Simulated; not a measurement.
# CH2N (doublet): one geometry, many settings at distance H1–H2 along a hydrogen transfer = 0.818 Å, part 3 of 3

Gaussian basis; the settings change from run to run. Earlier steps stand in the parts before.

### 8 BCCD on UHF/def2-mTZVP

File in.yaml:

```yaml
crystal:
  periodic: [false, false, false]
  atoms:
    - {symbol: H, position_ang: [0.000000, 0.000000, -1.669021]}
    - {symbol: H, position_ang: [0.000000, 0.000000, -0.851021]}
    - {symbol: N, position_ang: [0.000000, 0.000000, 1.840063]}
    - {symbol: C, position_ang: [0.000000, 0.000000, 0.679979]}
basis:
  gaussian: {orbitals: def2-mTZVP}
magnetization: {spin_polarized: true, initial_magnetization: 1}
correlation: {method: bccd, electrons: all}
accuracy: high
```

Run with:

```bash
$ dft run in.yaml --threads 1 --pin off --events-out ev --progress --plain --max-ram 2393MiB
```

What it wrote, shortened:

```text
Functional definition: HF
  name "HF"
  cite "Fock, Z. Phys. 61, 126 (1930) doi:10.1007/BF01340294"
  parent pbe
[...]
758 factors; integrals over basis functions are off by at most 3.8e-9 eV
[...]
mean field -2540.06694904 eV, -93.3457386580 hartree, gradient 2.5e-8 eV, S^2 1.106989; 5 other end points of the search recorded, 0 dependent functions left out
determinant -2540.06694904 eV, -93.3457386580 hartree, with singles and doubles -2549.25033616 eV, -93.6832219099 hartree
[...]
reference -2540.06694904 eV, -93.3457386580 hartree; 8, 7 occupied and 36, 37 virtual orbitals, 758 factors
second order -8.19996962 eV of doubles, -0.00000000 eV of singles
cycle   1  -9.16578769 eV  change   -7.7e-1 eV  update   4.1e-2
[...]
cycle  27  -9.22001807 eV  change   4.7e-10 eV  update  6.8e-10
WARN: the results are in doubt because among natural orbitals full CI differs from the method by -0.102 eV
Total energy: -2549.28696711 eV, -93.6845680724 hartree
In doubt: among natural orbitals full CI differs from the method by -0.102 eV
```

Wall time 5.5 s (1 thread of Intel Xeon 6975P-C, shared host).

From the report: ⟨S²⟩ of the determinant 1.107 (pure doublet: 0.75); correlation -9.2200 eV; largest double amplitude 0.08. The program marks this result as in doubt; its last lines say why.

### 9 The runs in one table

Where basis and cores are those of an earlier RCCSDT(Q)/cc-pVDZ run (-2548.2871 eV), and the state is the same kind, the miss against it is given. † marks a result that the program doubts.

| level | correlated | functions | energy (eV) | from RCCSDT(Q) (meV) | time |
| --- | --- | --- | --- | --- | --- |
| CCSD(T) on ROHF/6-31G* | valence | 34 | -2547.6799 |  | 2.5 s |
| BCCD(T) on UHF/cc-pVDZ | outside noble gas | 38 | -2548.2247 | 62.4 | 1.6 s |
| HF/6-31++G** |  | 50 | -2539.4448 |  | 0.45 s |
| CISDT/6-31G | outside noble gas | 22 | -2543.7716 |  | 4.1 s |
| BCCD(T)/6-31G* (on PBE0 orbitals) | valence | 34 | -2547.6442 |  | 3 s |
| MRCISD+Q(relaxed)(3,5)/STO-3G (excited root 3 of an average) | valence | 12 | -2503.0834 |  | 3.2 s |
| BCCD on UHF/def2-mTZVP † | all | 44 | -2549.2870 |  | 5.5 s |

### 10 Results

The summary covers parts 1 to 3.

```
quantity                            value
    runs                                7
quickest             HF/6-31++G**, 0.45 s
 slowest  BCCD on UHF/def2-mTZVP †, 5.5 s
```

In words: Total energies in different bases, with other cores or another treatment of relativity can't be set against each other. BCCD on UHF/def2-mTZVP † took 12 times as long as HF/6-31++G**; the jobs differ in more than the method.
